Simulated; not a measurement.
**SiNH₅ (singlet): correlated methods under varied settings at twist about Si1–N2 = 90.0°**

What do other methods and options give for SiNH₅ (singlet) at this geometry, and how long do they take?

Program: an electronic-structure code, Gaussian basis. Level of theory: the settings change from run to run. These are calculated values, not measurements.

16 further runs of the same task are left out: 13 that didn't finish, 3 set aside as unsound or not needed.

## Step 1: What is computed

The geometry derives from a PBE0/def2-TZVP stationary point (not a proven minimum). One half is turned about the bond named; the halves are rigid.

7 atoms, charge 0, spin multiplicity 1.

Atoms are counted from 1 here; the program's logs count them from 0.

Bond lengths: Si1–N2 1.720 Å, Si1–H3 1.486 Å, Si1–H4 1.486 Å, Si1–H5 1.494 Å, N2–H6 1.007 Å, N2–H7 1.007 Å. Angles: N2–Si1–H3 107.9°, N2–Si1–H4 107.9°, N2–Si1–H5 116.0°, H3–Si1–H4 110.5°, H3–Si1–H5 107.3°, H4–Si1–H5 107.3°, Si1–N2–H6 119.6°, Si1–N2–H7 119.6°, H6–N2–H7 110.6°.

## Step 2: CCSD(T)/cc-pVDZ

File in.yaml:

```yaml
crystal:
  periodic: [false, false, false]
  atoms:
    - {symbol: Si, position_ang: [-0.023485, -0.012147, 0.572148]}
    - {symbol: N, position_ang: [0.041711, -0.012147, -1.146986]}
    - {symbol: H, position_ang: [0.672135, -1.232832, 1.055368]}
    - {symbol: H, position_ang: [0.672133, 1.208538, 1.055368]}
    - {symbol: H, position_ang: [-1.390667, -0.012148, 1.174789]}
    - {symbol: H, position_ang: [-0.767144, 0.271846, -1.675917]}
    - {symbol: H, position_ang: [0.888305, 0.271847, -1.613137]}
basis:
  gaussian: {orbitals: cc-pVDZ}
magnetization: {spin_polarized: false}
hamiltonian: {xc: {name: B3LYP}}
correlation: {method: ccsd_t, electrons: outside_noble_gas, diis_vectors: 1}
scf: {lower_state_search: off}
```

Run with:

```sh
> dft run in.yaml --threads 1 --pin off --events-out ev --progress --plain --max-ram 2393MiB
```

What it wrote (excerpt; [...] marks lines left out):

```text
Functional definition: B3LYP
  name "B3LYP"
  cite "Stephens, Devlin, Chabalowski & Frisch, J. Phys. Chem. 98, 11623 (1994) doi:10.1021/j100096a001"
  cite "Becke, Phys. Rev. A 38, 3098 (1988) doi:10.1103/PhysRevA.38.3098"
  cite "Lee, Yang & Parr, Phys. Rev. B 37, 785 (1988) doi:10.1103/PhysRevB.37.785"
  cite "Vosko, Wilk & Nusair, Can. J. Phys. 58, 1200 (1980) doi:10.1139/p80-159"
[...]
532 factors; integrals over basis functions are off by at most 1.1e-3 eV
[...]
mean field -9449.81941310 eV, -347.2744581139 hartree, gradient 2.9e-6 eV, S^2 0.000000; 0 other end points of the search recorded, 0 dependent functions left out
6 core orbitals not correlated: weight in the atoms' cores, before any rotation towards them, 1.000 or more for the frozen orbitals, at most 0.000 for the correlated occupied ones
reference -9423.01926154 eV, -346.2895707098 hartree; 7, 7 occupied and 44, 44 virtual orbitals, 532 factors
second order -7.90301208 eV of doubles, -0.21197254 eV of singles
cycle   1  -8.58769884 eV  change   -4.8e-1 eV  update   6.0e-2
[...]
cycle  11  -8.86704567 eV  change   -2.4e-6 eV  update   7.5e-6
perturbative correction -0.19955834 eV, -0.0073336336 hartree
Total energy: -9432.08586555 eV, -346.6227622614 hartree
Checks for a lower state left out: stability, starts, cluster_reference, orbital_swaps, neighbouring_geometries, increment
```

Run time: 1.3 s. Hardware: 1 thread of Arm Neoverse V1, shared host.

From the report: correlation -9.0666 eV; T1 0.011; largest double amplitude 0.03. The orbitals are Kohn-Sham ones, so correlation energy and T1 don't compare with those on Hartree-Fock orbitals.

## Step 3: HF/cc-pVDZ

Changes to in.yaml since step 2:

```diff
@@ -13,4 +13,3 @@
 magnetization: {spin_polarized: false}
-hamiltonian: {xc: {name: B3LYP}}
-correlation: {method: ccsd_t, electrons: outside_noble_gas, diis_vectors: 1}
-scf: {lower_state_search: off}
+hamiltonian: {xc: hf}
+output: {orbitals: {seedname: orbitals}}
```

Launched as before.

What it wrote:

```text
Functional definition: HF
  name "HF"
  cite "Fock, Z. Phys. 61, 126 (1930) doi:10.1007/BF01340294"
  parent pbe
  exchange = exact_x
  correlation = 0
532 factors; integrals over basis functions are off by at most 1.1e-3 eV
mean field evaluation 1: about -9421.4565 eV, gradient 2.8e1 eV
mean field evaluation 2: about -9421.4583 eV, gradient 2.8e1 eV
mean field evaluation 4: about -9423.3307 eV, gradient 2.2e0 eV
mean field evaluation 8: about -9423.3493 eV, gradient 2.5e-4 eV
mean field -9423.34933829 eV, -346.3017008067 hartree, gradient 9.1e-6 eV, S^2 0.000000; 0 other end points of the search recorded, 0 dependent functions left out
reference -9423.34933829 eV, -346.3017008067 hartree; 13, 13 occupied and 44, 44 virtual orbitals, 532 factors
Total energy: -9423.34933829 eV, -346.3017008067 hartree
```

It took 0.3 s on 1 thread of Arm Neoverse V1, shared host.

## Step 4: MP2 on UHF/cc-pVDZ

Changes to in.yaml since step 3:

```diff
@@ -11,5 +11,6 @@
 basis:
-  gaussian: {orbitals: cc-pVDZ}
-magnetization: {spin_polarized: false}
-hamiltonian: {xc: hf}
-output: {orbitals: {seedname: orbitals}}
+  gaussian: {orbitals: cc-pVDZ, point_charges: [{charge: 0.50, position_ang: [5.337, -0.833, -0.827]}]}
+magnetization: {spin_polarized: true, initial_magnetization: 0}
+hamiltonian: {pseudopotentials: {relativity: none}}
+correlation: {method: mp2, electrons: outside_noble_gas}
+output: {forces: true}
```

The command is unchanged.

What it wrote (excerpt; [...] marks lines left out):

```text
Functional definition: HF
  name "HF"
  cite "Fock, Z. Phys. 61, 126 (1930) doi:10.1007/BF01340294"
  parent pbe
[...]
532 factors; integrals over basis functions are off by at most 1.1e-3 eV
[...]
mean field -9423.34413396 eV, -346.3015095508 hartree, gradient 1.0e-6 eV, S^2 0.000000; 0 other end points of the search recorded, 0 dependent functions left out
6 core orbitals not correlated: weight in the atoms' cores, before any rotation towards them, 1.000 or more for the frozen orbitals, at most 0.000 for the correlated occupied ones
reference -9423.34413396 eV, -346.3015095508 hartree; 7, 7 occupied and 44, 44 virtual orbitals, 532 factors
second order -7.66332754 eV of doubles, -0.00000000 eV of singles
[...]
Total energy: -9431.00746149 eV, -346.5831316434 hartree
Atom 0 at    -0.023485    -0.012147     0.572148 Å, force     0.204576     0.157027     0.737423 eV/Å
Atom 1 at     0.041711    -0.012147    -1.146986 Å, force    -0.515579    -0.505992    -0.563319 eV/Å
Atom 2 at     0.672135    -1.232832     1.055368 Å, force     0.147429     0.019096     0.220845 eV/Å
Atom 3 at     0.672133     1.208538     1.055368 Å, force     0.165441     0.007987     0.403477 eV/Å
Atom 4 at    -1.390667    -0.012148     1.174789 Å, force     0.017393    -0.022431    -0.411434 eV/Å
Atom 5 at    -0.767144     0.271846    -1.675917 Å, force    -0.279255     0.159466    -0.266145 eV/Å
Atom 6 at     0.888305     0.271847    -1.613137 Å, force     0.256143     0.197033    -0.134978 eV/Å
Dipole moment:    -0.103849     0.166634    -0.228697 e Å
```

It took 0.96 s on 1 thread of Arm Neoverse V1, shared host.

From the report: ⟨S²⟩ of the determinant 0.000 (pure singlet: 0.00).

## Step 5: CCSD(T) on UHF/cc-pVDZ

Changes to in.yaml since step 4:

```diff
@@ -11,6 +11,5 @@
 basis:
-  gaussian: {orbitals: cc-pVDZ, point_charges: [{charge: 0.50, position_ang: [5.337, -0.833, -0.827]}]}
+  gaussian: {orbitals: cc-pVDZ, point_charges: [{charge: -0.50, position_ang: [3.444, -0.410, -0.633]}]}
 magnetization: {spin_polarized: true, initial_magnetization: 0}
-hamiltonian: {pseudopotentials: {relativity: none}}
-correlation: {method: mp2, electrons: outside_noble_gas}
+correlation: {method: ccsd_t, electrons: outside_noble_gas}
 output: {forces: true}
```

The command is unchanged.

What it wrote (excerpt; [...] marks lines left out):

```text
Functional definition: HF
  name "HF"
  cite "Fock, Z. Phys. 61, 126 (1930) doi:10.1007/BF01340294"
  parent pbe
[...]
532 factors; integrals over basis functions are off by at most 1.1e-3 eV
[...]
mean field -9423.46144114 eV, -346.3058205105 hartree, gradient 1.0e-6 eV, S^2 0.000000; 0 other end points of the search recorded, 0 dependent functions left out
6 core orbitals not correlated: weight in the atoms' cores, before any rotation towards them, 1.000 or more for the frozen orbitals, at most 0.000 for the correlated occupied ones
reference -9423.46144114 eV, -346.3058205105 hartree; 7, 7 occupied and 44, 44 virtual orbitals, 532 factors
second order -7.66275825 eV of doubles, -0.00000000 eV of singles
cycle   1  -8.31574769 eV  change   -6.5e-1 eV  update   6.3e-2
[...]
cycle  10  -8.61461383 eV  change    3.3e-7 eV  update   2.4e-6
perturbative correction -0.18259685 eV, -0.0067103104 hartree
[...]
Total energy: -9432.25865182 eV, -346.6291120397 hartree
Atom 0 at    -0.023485    -0.012147     0.572148 Å, force     0.939885     0.036720     0.529894 eV/Å
Atom 1 at     0.041711    -0.012147    -1.146986 Å, force    -0.890711    -0.493302    -0.638063 eV/Å
Atom 2 at     0.672135    -1.232832     1.055368 Å, force    -0.010201    -0.007501     0.312145 eV/Å
Atom 3 at     0.672133     1.208538     1.055368 Å, force     0.030538     0.098706     0.495663 eV/Å
Atom 4 at    -1.390667    -0.012148     1.174789 Å, force    -0.210926     0.005864    -0.356285 eV/Å
Atom 5 at    -0.767144     0.271846    -1.675917 Å, force    -0.351538     0.209264    -0.268298 eV/Å
Atom 6 at     0.888305     0.271847    -1.613137 Å, force     0.599125     0.088564    -0.029834 eV/Å
Dipole moment:     0.093568     0.137725    -0.278231 e Å
```

It took 8.5 s on 1 thread of Arm Neoverse V1, shared host.

From the report: ⟨S²⟩ of the determinant 0.000 (pure singlet: 0.00); correlation -8.7972 eV; T1 0.010; largest double amplitude 0.03.

## Step 6: CASSCF(4,2)/6-31G*

Changes to in.yaml since step 5:

```diff
@@ -11,5 +11,3 @@
 basis:
-  gaussian: {orbitals: cc-pVDZ, point_charges: [{charge: -0.50, position_ang: [3.444, -0.410, -0.633]}]}
-magnetization: {spin_polarized: true, initial_magnetization: 0}
-correlation: {method: ccsd_t, electrons: outside_noble_gas}
-output: {forces: true}
+  gaussian: {orbitals: "6-31G*"}
+correlation: {active_space: {window: {electrons: 4, orbitals: 2}}}
```

The command is unchanged.

What it wrote:

```text
Functional definition: HF
  name "HF"
  cite "Fock, Z. Phys. 61, 126 (1930) doi:10.1007/BF01340294"
  parent pbe
  exchange = exact_x
  correlation = 0
462 factors; integrals over basis functions are off by at most 1.4e-3 eV
mean field evaluation 1: about -9420.9008 eV, gradient 2.9e1 eV
mean field evaluation 2: about -9420.9095 eV, gradient 2.9e1 eV
mean field evaluation 4: about -9422.7374 eV, gradient 2.2e0 eV
mean field evaluation 8: about -9422.7545 eV, gradient 2.5e-4 eV
mean field -9422.75445726 eV, -346.2798393321 hartree, gradient 1.9e-6 eV, S^2 0.000000; 0 other end points of the search recorded, 0 dependent functions left out
reference -9422.75445726 eV, -346.2798393321 hartree; 13, 13 occupied and 31, 31 virtual orbitals, 462 factors
state -9422.75445726 eV, -346.2798393321 hartree
Total energy: -9422.75445726 eV, -346.2798393321 hartree
```

It took 0.51 s on 1 thread of Arm Neoverse V1, shared host.

From the report: 1 determinant; active occupations 2.00, 2.00. With so small a space the active step adds no correlation: the energy is the mean field's.

## Step 7: CCSDT(Q)/B on UHF/6-31G

Changes to in.yaml since step 6:

```diff
@@ -11,3 +11,5 @@
 basis:
-  gaussian: {orbitals: "6-31G*"}
-correlation: {active_space: {window: {electrons: 4, orbitals: 2}}}
+  gaussian: {orbitals: 6-31G}
+magnetization: {spin_polarized: true, initial_magnetization: 0}
+correlation: {method: ccsdt_q_b, electrons: valence}
+accuracy: high
```

Same command.

What it wrote (excerpt; [...] marks lines left out):

```text
Functional definition: HF
  name "HF"
  cite "Fock, Z. Phys. 61, 126 (1930) doi:10.1007/BF01340294"
  parent pbe
[...]
814 factors; integrals over basis functions are off by at most 3.3e-9 eV
[...]
mean field -9420.71627890 eV, -346.2049376587 hartree, gradient 1.6e-8 eV, S^2 0.000000; 0 other end points of the search recorded, 0 dependent functions left out
6 core orbitals not correlated: weight in the atoms' cores, before any rotation towards them, 1.000 or more for the frozen orbitals, at most 0.000 for the correlated occupied ones
reference -9420.71627890 eV, -346.2049376587 hartree; 7, 7 occupied and 19, 19 virtual orbitals, 814 factors
second order -4.53976613 eV of doubles, -0.00000000 eV of singles
cycle   1  -4.96997208 eV  change   -4.3e-1 eV  update   6.6e-2
[...]
cycle  20  -5.33684756 eV  change   -1.4e-9 eV  update   1.6e-9
perturbative correction -0.01085103 eV, -0.0003987679 hartree
Total energy: -9426.06397749 eV, -346.4014619571 hartree
```

Run time: 20 s. Hardware: 1 thread of Arm Neoverse V1, shared host; peak memory 0.4 GiB.

From the report: ⟨S²⟩ of the determinant 0.000 (pure singlet: 0.00); correlation -5.3477 eV; T1 0.009; largest double amplitude 0.04.

## Step 8: All runs side by side

Where basis and cores are those of an earlier RCCSDT(Q)/cc-pVDZ run (-9432.1805 eV), and the state is the same kind, the miss against it is given.

```csv
level,correlated,functions,energy (eV),from RCCSDT(Q) (meV),time
CCSD(T)/cc-pVDZ (on B3LYP orbitals),outside noble gas,57,-9432.0859,94.7,1.3 s
HF/cc-pVDZ,,57,-9423.3493,8831.2,0.3 s
MP2 on UHF/cc-pVDZ (beside a point charge),outside noble gas,57,-9431.0075,,0.96 s
CCSD(T) on UHF/cc-pVDZ (beside a point charge),outside noble gas,57,-9432.2587,,8.5 s
"CASSCF(4,2)/6-31G*",,44,-9422.7545,,0.51 s
CCSDT(Q)/B on UHF/6-31G,valence,32,-9426.0640,,20 s
```

## Step 9: Results

| quantity | value |
| --- | --- |
| runs | 6 |
| quickest | HF/cc-pVDZ, 0.3 s |
| slowest | CCSDT(Q)/B on UHF/6-31G, 20 s |

What this shows: Total energies in different bases, with other cores or another treatment of relativity can't be set against each other. CCSDT(Q)/B on UHF/6-31G took 65 times as long as HF/cc-pVDZ; the jobs differ in more than the method. Hartree-Fock, CASSCF and CASCI lack dynamic correlation by design. Cores frozen from Kohn-Sham orbitals shift the total energy.
